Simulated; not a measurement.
GePt in space group Pnma (No. 62; Pt on 4c, Ge on 4c), DFT-PBEsol with PAW potentials, all energies at zero smearing, with the estimated change up to a 700 eV cutoff added, with one set of potentials and settings (totals compare only within such a set). Cell of 8 atoms (4 Pt, 4 Ge): -66553.334 eV.

```
element             reference phase  E (eV/atom)
-------  --------------------------  -----------
Pt       Fm-3m, 1 atoms in the cell  -12383.8180
Ge       Fd-3m, 2 atoms in the cell   -4253.4978
```

Formation energy per atom, worked out: (-66553.334 − 4×(-12383.8180) − 4×(-4253.4978))/8 = -0.509 eV/atom (-49 kJ per mol of atoms), at 0 K, without zero-point energy or fitted corrections.

Measured, for comparison: ΔH_f (eV/atom) -0.47 [room temperature; 298 K; as given in Amanda Wang, Ryan Kingsbury, Matthew McDermott et al., Scientific Reports (2021), doi:10.1038/s41598-021-94550-5] against -0.51. The calculation is for a static lattice.

The cell was relaxed with PBEsol under the symmetry of its start. The run is not spin-polarised. The references are the lowest solids computed at this level, not always the standard phases. Scalar-relativistic: spin–orbit coupling is off unless named, which matters more the heavier the elements.

Potentials: the later of the program's two PAW sets.
